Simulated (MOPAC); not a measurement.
Input file for MOPAC: PM6 on C4H6 (a complex), monomers drawn apart or pushed together.

```
PM6 1SCF PRECISE CHARGE=0 THREADS=1
C4H6

C     -0.38780770 1    -0.56419932 1    -0.41899659 1
C      0.34346237 1     0.54122439 1    -0.43295338 1
H      0.06642078 1    -1.54771501 1    -0.42256377 1
H     -1.47053193 1    -0.53076805 1    -0.40563144 1
H     -0.11074857 1     1.52474235 1    -0.43176067 1
H      1.42618238 1     0.50773441 1    -0.44873624 1
C      0.03091599 1     0.01530675 1     3.75939821 1
C      0.04623384 1     0.02357274 1     4.95677317 1
H      0.01834871 1     0.00663688 1     2.69414099 1
H      0.05882031 1     0.03227417 1     6.01921814 1
```

It printed:

```
*******************************************************************************
 **                                                                           **
 **                              MOPAC v23.2.5                                **
 **                                                                           **
 *******************************************************************************
 ** MOPAC's Digital Object Identifier: https://doi.org/10.5281/zenodo.6511958 **
 **                                                                           **
 ** Please cite the open-source release paper for use of this MOPAC version:  **
 ** J. E. Moussa and J. J. P. Stewart (2026)                                  **
 ** MOPAC: An open-source semiempirical molecular orbital program             **
 ** J. Open Source Softw., 11(119), 8025, https://doi.org/10.21105/joss.08025 **
 *******************************************************************************

                              PM6 CALCULATION RESULTS

 *******************************************************************************
 *  PM6        - The PM6 Hamiltonian to be used
 *
 *
 *
 *                 CHARGE ON SYSTEM = 0
 *
 *
 *
 *  PRECISE    - TIGHTER CRITERIA TO BE USED
 *  1SCF       - DO 1 SCF AND THEN STOP
 *  THREADS=1  - MULTI-THREADING NOT USED
 *  T=         - A TIME OF 172800.0 SECONDS REQUESTED
 *  DUMP=N     - RESTART FILE WRITTEN EVERY 7200.0 SECONDS REQUESTED
 *******************************************************************************
PM6 1SCF PRECISE CHARGE=0 THREADS=1
 C4H6

   ATOM   CHEMICAL          X               Y               Z
  NUMBER   SYMBOL      (ANGSTROMS)     (ANGSTROMS)     (ANGSTROMS)

     1       C         -0.38780770  *  -0.56419932  *  -0.41899659  *
     2       C          0.34346237  *   0.54122439  *  -0.43295338  *
     3       H          0.06642078  *  -1.54771501  *  -0.42256377  *
     4       H         -1.47053193  *  -0.53076805  *  -0.40563144  *
     5       H         -0.11074857  *   1.52474235  *  -0.43176067  *
     6       H          1.42618238  *   0.50773441  *  -0.44873624  *
     7       C          0.03091599  *   0.01530675  *   3.75939821  *
     8       C          0.04623384  *   0.02357274  *   4.95677317  *
     9       H          0.01834871  *   0.00663688  *   2.69414099  *
    10       H          0.05882031  *   0.03227417  *   6.01921814  *



          CARTESIAN COORDINATES

    NO.       ATOM           X           Y           Z

     1         C         -0.3878     -0.5642     -0.4190
     2         C          0.3435      0.5412     -0.4330
     3         H          0.0664     -1.5477     -0.4226
     4         H         -1.4705     -0.5308     -0.4056
     5         H         -0.1107      1.5247     -0.4318
     6         H          1.4262      0.5077     -0.4487
     7         C          0.0309      0.0153      3.7594
     8         C          0.0462      0.0236      4.9568
     9         H          0.0183      0.0066      2.6941
    10         H          0.0588      0.0323      6.0192

 General Reference for PM6:
 "Optimization of Parameters for Semiempirical Methods V: Modification of NDDO Approximations
 and Application to 70 Elements", J. J. P. Stewart, J. Mol. Mod., 13, 1173-1213 (2007)
 URL: https://link.springer.com/article/10.1007/s00894-007-0233-4

           Empirical Formula: C4 H6  =    10 atoms



      MOLECULAR POINT GROUP   :   C2v


      RHF CALCULATION, NO. OF DOUBLY OCCUPIED LEVELS = 11


 -------------------------------------------------------------------------------
 PM6 1SCF PRECISE CHARGE=0 THREADS=1
 C4H6



     1SCF WAS SPECIFIED, SO BFGS WAS NOT USED
     SCF FIELD WAS ACHIEVED


                              PM6 CALCULATION
                                                       MOPAC v23.2.5 Linux




          FINAL HEAT OF FORMATION =         73.08064 KCAL/MOL =     305.76938 KJ/MOL


          COSMO AREA              =        131.47 SQUARE ANGSTROMS
          COSMO VOLUME            =        107.61 CUBIC ANGSTROMS

          IONIZATION POTENTIAL    =         10.790053 EV
          HOMO LUMO ENERGIES (EV) =        -10.790  1.056
          NO. OF FILLED LEVELS    =         11
          MOLECULAR WEIGHT        =         54.0914         POINT GROUP:  C2v

          MOLECULAR DIMENSIONS (Angstroms)

            Atom       Atom       Distance
            H    10    H     3     6.63272
            H     6    H     4     3.07090
            H     3    H     5     2.87556


          SCF CALCULATIONS        =          1





   ATOM   CHEMICAL          X               Y               Z
  NUMBER   SYMBOL      (ANGSTROMS)     (ANGSTROMS)     (ANGSTROMS)

     1       C         -0.38780770  *  -0.56419932  *  -0.41899659  *
     2       C          0.34346237  *   0.54122439  *  -0.43295338  *
     3       H          0.06642078  *  -1.54771501  *  -0.42256377  *
     4       H         -1.47053193  *  -0.53076805  *  -0.40563144  *
     5       H         -0.11074857  *   1.52474235  *  -0.43176067  *
     6       H          1.42618238  *   0.50773441  *  -0.44873624  *
     7       C          0.03091599  *   0.01530675  *   3.75939821  *
     8       C          0.04623384  *   0.02357274  *   4.95677317  *
     9       H          0.01834871  *   0.00663688  *   2.69414099  *
    10       H          0.05882031  *   0.03227417  *   6.01921814  *

                             CARTESIAN COORDINATES

   1    C       -0.387807700    -0.564199320    -0.418996590
   2    C        0.343462370     0.541224390    -0.432953380
   3    H        0.066420780    -1.547715010    -0.422563770
   4    H       -1.470531930    -0.530768050    -0.405631440
   5    H       -0.110748570     1.524742350    -0.431760670
   6    H        1.426182380     0.507734410    -0.448736240
   7    C        0.030915990     0.015306750     3.759398210
   8    C        0.046233840     0.023572740     4.956773170
   9    H        0.018348710     0.006636880     2.694140990
  10    H        0.058820310     0.032274170     6.019218140


           Empirical Formula: C4 H6  =    10 atoms



      MOLECULAR POINT GROUP   :   C2v


                  EIGENVALUES
 -27.04071 -26.41191 -20.49861 -19.70145 -16.28550 -15.49098 -14.36673 -12.21827
 -11.51983 -11.51979 -10.79005   1.05616   1.76499   1.76506   5.13466   5.44640
   5.55971   6.25415   6.30301   6.34541   6.44774   7.10743


              NET ATOMIC CHARGES AND DIPOLE CONTRIBUTIONS

  ATOM NO.   TYPE          CHARGE      No. of ELECS.   s-Pop       p-Pop
    1          C          -0.291619        4.2916     1.11973     3.17189
    2          C          -0.291655        4.2917     1.11974     3.17192
    3          H           0.145890        0.8541     0.85411
    4          H           0.145891        0.8541     0.85411
    5          H           0.145898        0.8541     0.85410
    6          H           0.145894        0.8541     0.85411
    7          C          -0.196009        4.1960     1.16057     3.03544
    8          C          -0.203526        4.2035     1.15823     3.04530
    9          H           0.201855        0.7981     0.79814
   10          H           0.197381        0.8026     0.80262
 DIPOLE           X         Y         Z       TOTAL
 POINT-CHG.    -0.001    -0.001    -0.070     0.070
 HYBRID         0.000     0.000     0.002     0.002
 SUM           -0.001    -0.000    -0.069     0.069


          ATOMIC ORBITAL ELECTRON POPULATIONS

     Atom    s        px        py        pz
    1  C   1.11973   1.10465   1.06735   0.99989
    2  C   1.11974   1.10468   1.06737   0.99987
    3  H   0.85411
    4  H   0.85411
    5  H   0.85410
    6  H   0.85411
    7  C   1.16057   0.99726   0.99725   1.04093
    8  C   1.15823   1.00275   1.00276   1.03979
    9  H   0.79814
   10  H   0.80262

 **********************
 *                    *
 * JOB ENDED NORMALLY *
 *                    *
 **********************




 == MOPAC DONE ==
```

The run finished.

Cost: roughly 0.020 core-seconds.
